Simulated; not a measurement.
Problem. Nb3Sn (A15 (Cr3Si type), space group No. 223) is relaxed with PBEsol (plane waves, PAW). What lattice parameters of the conventional cell result?

Solution. a = 5.258 Å.

Measured, for comparison: a (Å) 5.289 [temperature not stated; as given in arXiv:2406.00817] against 5.258. The calculation is for a static lattice.

Space group Pm-3n (A15 (Cr3Si type)). Symmetry was held in the PBEsol relaxation; of distortions, only those at the zone centre were tested. The run is not spin-polarised. Scalar-relativistic: spin–orbit coupling is off unless named, which matters more the heavier the elements.

Potentials: the earlier of the program's two PAW sets. The files were generated under PBE; for other functionals the program regenerates the frozen cores, and for LDA and PBEsol the local potential too.
